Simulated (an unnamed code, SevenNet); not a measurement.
For rock-salt SnTe (cubic form, which distorts at low temperature), the machine-learned potential SevenNet-l3i5 (trained on PBE and PBE+U data) gives:

| Quantity | Value |
|---|---|
| lattice constant a | 6.412 Å |
| bulk modulus B0 | 39.0 GPa |
| enthalpy of formation | -0.312 eV/atom |

**Question.** What does PBE0 (PAW; the unnamed code) give for the same quantities?

**Answer.** 
- lattice constant a: 6.366 Å (shrinks by 0.7 %)
- bulk modulus: 44.7 GPa (rises by 15 %)
- formation enthalpy: -0.331 eV/atom (moves by -0.019 eV/atom)

For comparison: lattice constant a 6.316 Å (measured, room temperature, not corrected to a static lattice; as tabulated in Maiti et al. (2022), arXiv:2109.01420); bulk modulus 37.8 GPa (measured, temperature not stated, not corrected to a static lattice; as tabulated in Toher et al. (2017), arXiv:1611.05714); formation enthalpy -0.315 ± 0.004 eV/atom (measured, 298 K, copied from a table, unchecked, no zero-point or thermal correction; as tabulated in Wang et al. (2021), doi:10.1038/s41598-021-94550-5).

Changes are worked out from the printed values.

Unless a cell is named, each level is at its own relaxed cell (SevenNet-l3i5 32.96, PBE0 32.25 Å³/atom).

Levels without +SOC leave out spin–orbit coupling, which shifts energies and cells of such heavy elements.

Caveats: symmetry holds this phase in the static calculation, where it need not be a minimum (PBE0). The unnamed code's density-functional and Hartree–Fock values are scalar-relativistic unless marked +SOC, with PAW data made under PBE.
